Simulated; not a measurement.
Rock-salt AgBr, treated with r²SCAN+rVV10 (PAW).

Run with plane-wave cutoff 560 eV, 10×10×10 k mesh, Fermi–Dirac smearing 0.01 eV, no spin polarisation, scalar-relativistic PAW data made under PBE.

Pressure at four volumes; x = ln(V/23.566 Å³). One pressure is withheld.

| V (Å³/atom) | x | P (GPa) |
|---|---|---|
| 22.152 | -0.0619 | 3.65 |
| 23.566 | 0.0000 | -0.01 |
| 24.509 | 0.0392 | -1.79 |
| 24.980 | 0.0583 | ? |

### Question
Pass a parabola P(x) through the three rows shown, estimate the bulk modulus and its pressure derivative near zero pressure, and predict the withheld pressure.

### Answer
Slopes between the rows: (-0.01 − (3.65))/(0.0000 − (-0.0619)) = -59.13 and (-1.79 − (-0.01))/(0.0392 − (0.0000)) = -45.41 GPa. Their difference over the span 0.1011 is c = 13.72/0.1011 = 135.7 GPa, so P(x) = 3.65 + (-59.13)(x − (-0.0619)) + 135.7 (x − (-0.0619))(x − (0.0000)). At the middle row B = −dP/dx = −[-59.13 + 135.7 × 0.0619] = 50.7 GPa, and B′ = dB/dP = 2c/B = 5.4. At x = 0.0583 the parabola gives -2.51 GPa; the run gives -2.52 GPa. The Birch–Murnaghan fit to the energies at all volumes has B0 = 50.3 GPa and B′ = 5.2.

Measured, for comparison: bulk modulus 43.8 GPa (195 K, not corrected to a static lattice; as tabulated in Jochym and Parlinski (2001), arXiv:1301.6254). Computed (rounded) less measured: bulk modulus +15 %.
